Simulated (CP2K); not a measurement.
# PH3 (phosphine) at AM1

What is the vertical singlet–triplet gap of PH3 (phosphine) at AM1? 

The results are computed with CP2K 2026.2.

5 further runs of the same task are left out: 3 that didn't finish, 2 set aside as unsound or not needed.

**What was measured.**

From NIST CCCBDB, for the gas: dipole moment 0.58 D.

The results are compared with them further down.

## 1. The molecule

PH3: 4 atoms, total charge 0, spin state singlet. SMILES: `P`. The shape is that of a PBE0-D4/def2-TZVP optimisation.

Bond lengths: P1–H2 1.420 Å, P1–H3 1.420 Å, P1–H4 1.420 Å. Angles: H2–P1–H3 93.1°, H2–P1–H4 93.1°, H3–P1–H4 93.1°.

## 2. A single-point energy at AM1

Input file gas.inp:

```
&GLOBAL
 PROJECT gas
 RUN_TYPE ENERGY
 PRINT_LEVEL MEDIUM
&END GLOBAL

&FORCE_EVAL
 METHOD QUICKSTEP
 &DFT
  # Quickstep
  &QS
   METHOD AM1
   EPS_DEFAULT 1.0E-10
   &SE
    &COULOMB
     CUTOFF [angstrom] 50
     RC_RANGE [angstrom] 0
    &END COULOMB
    &EXCHANGE
     CUTOFF [angstrom] 50
     RC_RANGE [angstrom] 0
    &END EXCHANGE
   &END SE
  &END QS
  # isolated system
  &POISSON
   PERIODIC NONE
   POISSON_SOLVER ANALYTIC
  &END POISSON
  &SCF
   SCF_GUESS ATOMIC
   EPS_SCF 1.0E-07
   MAX_SCF 100
   &DIAGONALIZATION
    ALGORITHM STANDARD
   &END DIAGONALIZATION
   &MIXING
    METHOD DIRECT_P_MIXING
    ALPHA 0.4
   &END MIXING
  &END SCF
  # extra output
  &PRINT
   &MOMENTS
    PERIODIC F
    REFERENCE COM
    MAX_MOMENT 1
   &END MOMENTS
   &MO ON
    ENERGIES T
    OCCUPATION_NUMBERS T
    NDIGITS 6
    &EACH
     QS_SCF 0
    &END EACH
    ADD_LAST NUMERIC
   &END MO
   &HIRSHFELD OFF
   &END HIRSHFELD
  &END PRINT
 &END DFT
 &SUBSYS
  &CELL
   ABC 11.6 11.7 11.7
   PERIODIC NONE
  &END CELL
  &COORD
   P      0.346000    -0.326500    -0.332800
   H      0.630900    -0.034000     1.027000
   H     -1.005500    -0.663000    -0.057200
   H      0.028700     1.023500    -0.636900
  &END COORD
  &TOPOLOGY
   &CENTER_COORDINATES
   &END CENTER_COORDINATES
  &END TOPOLOGY
 &END SUBSYS
&END FORCE_EVAL
```

On the command line:

```console
$ OMP_NUM_THREADS=1 cp2k.psmp -i gas.inp -o gas.out
```

What it wrote, cut to the lines that bear on the results:

```text
CP2K| version string:                                       CP2K version 2026.2
[...]
 GLOBAL| Method name                                                        CP2K
[...]
 GLOBAL| Run type                                                         ENERGY
[...]
                             - Atoms:                                          4
[...]
                             - Spherical basis functions:                      7
[...]
 Number of electrons:                                                          8
[...]
     1 P_Mix/Diag. 0.40E+00    0.0     0.94288457        -4.7162943868 -4.72E+00
[...]
    14 DIIS/Diag.  0.77E-07    0.0     0.00000007        -6.1785243978 -5.08E-13
  *** SCF run converged in    14 steps ***
  Core-core repulsion energy [eV]:                            141.59153371989228
  Core Hamiltonian energy [eV]:                              -240.78943296281045
  Two-electron integral energy [eV]:                         -137.85659962574809
  Electronic energy [eV]:                                    -309.71773277568445
  Total energy [eV]:                                         -168.12619905579220
  Atomic reference energy [eV]:                               168.68121073795047
  Heat of formation [kcal/mol]:                                12.79887445772577
[...]
 SE_DIPOLE| Moment [Debye]          1.39120380      -1.31299171      -1.33809738
 SE_DIPOLE| Derivative [a.u.]       0.00000000       0.00000000       0.00000000
 ENERGY| Total FORCE_EVAL ( QS ) energy [hartree]             -6.178524397805809
[...]
```

Wall time 0.74 s (1 thread of AMD EPYC 9R45 (Zen 5), shared host); peak memory 0.19 GiB.

## 3. The triplet at the same level

Input file mol.inp:

```
&FORCE_EVAL
 METHOD QUICKSTEP
 &DFT
  CHARGE 0
  MULTIPLICITY 3
  UKS T
  &QS
   METHOD AM1
   EPS_DEFAULT 1.0E-10
   &SE
    &COULOMB
     CUTOFF [angstrom] 50
     RC_RANGE [angstrom] 0
    &END COULOMB
    &EXCHANGE
     CUTOFF [angstrom] 50
     RC_RANGE [angstrom] 0
    &END EXCHANGE
   &END SE
  &END QS
  &POISSON
   PERIODIC NONE
   POISSON_SOLVER ANALYTIC
  &END POISSON
  &SCF
   SCF_GUESS ATOMIC
   EPS_SCF 1.0E-07
   MAX_SCF 100
   &DIAGONALIZATION
    ALGORITHM STANDARD
   &END DIAGONALIZATION
   &MIXING
    METHOD DIRECT_P_MIXING
    ALPHA 0.4
   &END MIXING
  &END SCF
  &PRINT
   &MOMENTS
    PERIODIC F
    REFERENCE COM
    MAX_MOMENT 1
   &END MOMENTS
   &MO ON
    ENERGIES T
    OCCUPATION_NUMBERS T
    NDIGITS 6
    &EACH
     QS_SCF 0
    &END EACH
    ADD_LAST NUMERIC
   &END MO
   &HIRSHFELD OFF
   &END HIRSHFELD
  &END PRINT
 &END DFT
 &SUBSYS
  &CELL
   ABC [angstrom] 11.6 11.7 11.7
   PERIODIC NONE
  &END CELL
  &COORD
   P      0.346000    -0.326500    -0.332800
   H      0.630900    -0.034000     1.027000
   H     -1.005500    -0.663000    -0.057200
   H      0.028700     1.023500    -0.636900
  &END COORD
  &TOPOLOGY
   &CENTER_COORDINATES
   &END CENTER_COORDINATES
  &END TOPOLOGY
 &END SUBSYS
&END FORCE_EVAL

&GLOBAL
 PROJECT mol
 RUN_TYPE ENERGY
 PRINT_LEVEL MEDIUM
&END GLOBAL
```

On the command line:

```console
$ OMP_NUM_THREADS=1 cp2k.psmp mol.inp > mol.out
```

What it wrote, cut to the lines that bear on the results:

```text
CP2K| version string:                                       CP2K version 2026.2
[...]
 GLOBAL| Method name                                                        CP2K
[...]
 GLOBAL| Run type                                                         ENERGY
[...]
                             - Atoms:                                          4
[...]
                             - Spherical basis functions:                      7
[...]
 Number of electrons:                                                          5
[...]
     1 P_Mix/Diag. 0.40E+00    0.0     0.37500000        -4.7162943868 -4.72E+00
[...]
    31 DIIS/Diag.  0.67E-07    0.0     0.00000007        -6.0082901425 -1.06E-13
  *** SCF run converged in    31 steps ***
  Core-core repulsion energy [eV]:                            141.59153371989228
  Core Hamiltonian energy [eV]:                              -231.50776932069189
  Two-electron integral energy [eV]:                         -147.15530757791439
  Electronic energy [eV]:                                    -305.08542310964913
  Total energy [eV]:                                         -163.49388938975684
  Atomic reference energy [eV]:                               168.68121073795047
  Heat of formation [kcal/mol]:                               119.62248154711685
[...]
 SE_DIPOLE| Moment [Debye]         -0.61615732       0.58096906       0.59421118
 SE_DIPOLE| Derivative [a.u.]       0.00000000       0.00000000       0.00000000
 ENERGY| Total FORCE_EVAL ( QS ) energy [hartree]             -6.008290142523006
[...]
```

Run time: 0.78 s. Hardware: 1 thread of AMD EPYC 9R45 (Zen 5), shared host; peak memory 0.19 GiB.

## 4. Summary of results

Level: AM1.

| quantity | value |
| --- | --- |
| singlet: total energy | -6.17852 Eh |
| singlet: dipole moment | 2.33 D |
| singlet: HOMO energy | -10.60 eV |
| singlet: heat of formation | 12.8 kcal/mol |
| triplet: total energy | -6.00829 Eh |
| triplet: dipole moment | 1.03 D |
| triplet: HOMO energy (highest over α and β) | -6.09 eV |
| triplet: heat of formation | 119.6 kcal/mol |
| vertical energy of the triplet above the singlet | 4.632 eV |

In words: At this shape the triplet lies 4.63 eV (107 kcal/mol) above the singlet. Experiment gives 0.58 D for the dipole moment (NIST CCCBDB), so the computed value is 1.75 D (303 %) too high.
